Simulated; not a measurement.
With HSE06 in a plane-wave PAW code, LaAlO$_{3}$ in the trigonal phase (R-3c; La on 6a, Al on 6b, O on 18e) relaxes to a = 5.358 Å, c = 13.068 Å. Al has 6 nearest neighbours from 1.90 Å (octahedral).

The Kohn–Sham gap is 5.46 eV (indirect). The valence maximum lies at F and the conduction minimum at Γ. Gap from HSE06 with spin–orbit coupling: 5.46 eV (at the special points and the edges found without it).

The bulk modulus is 199 GPa. Bader charges are La +2.20, Al +2.58, O -1.59 e.

Measured, for comparison: a (Å) 5.360 [0 K or low temperature; 4 K; as given in arXiv:2109.13345] against 5.358; c (Å) 13.086 [0 K or low temperature; 4 K; as given in arXiv:2109.13345] against 13.068. The calculation is for a static lattice.

Symmetry was held in the HSE06 relaxation. The hybrid was solved on a coarse mesh, the path and, where they were found, the r²SCAN edge points; its band edges are the extreme levels among these. Spin–orbit coupling is left out wherever it is not named.

Potentials: the later of the program's two PAW sets.
